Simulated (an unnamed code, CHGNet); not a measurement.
## Rock-salt MgSe, enthalpy of formation

Reference value: -1.52 eV/atom (measured, 298 K, not corrected to a static lattice; as tabulated in Zhang et al. (2018), doi:10.1038/s41524-018-0065-z).

```csv
level (code),value (eV/atom),difference (eV/atom)
CHGNet-r²SCAN (CHGNet),-1.472,+0.048
LDA (unnamed code),-1.293,+0.227
PBE (unnamed code),-1.241,+0.279
PBE-D3(BJ) (unnamed code),-1.302,+0.218
PBE-D4 (unnamed code),-1.322,+0.198
r²SCAN (unnamed code),-1.462,+0.058
r²SCAN-D4 (unnamed code),-1.493,+0.027
r²SCAN+rVV10 (unnamed code),-1.473,+0.047
PBE0 (unnamed code),-1.415,+0.105
```

Nearest, and too close to rank with a margin of 0.050 eV/atom (twice that across the reference) picked here for doubts on the reference and the settings, and for temperature and zero-point motion: r²SCAN-D4 (+0.027 eV/atom), r²SCAN+rVV10 (+0.047 eV/atom), CHGNet-r²SCAN (+0.048 eV/atom), r²SCAN (+0.058 eV/atom). PBE (+0.279 eV/atom) lies farthest from it. Within 0.1 eV/atom: CHGNet-r²SCAN, r²SCAN, r²SCAN-D4, r²SCAN+rVV10.

The measured value isn't corrected to a static lattice, so vibrations enter the comparison.  Each level is taken at its own relaxed cell. With PBE-D4 and r²SCAN-D4, an interatomic distance in the relaxed geometry lies near a switch of the dispersion term, which can move the cell. The unnamed code's density-functional and Hartree–Fock values are scalar-relativistic unless marked +SOC, with PAW data made under PBE.

Machine-learned potentials (CHGNet-r²SCAN) are trained on DFT data, which may include these solids.

Differences are worked out from the printed values.

The unnamed code is a program for electronic structure.
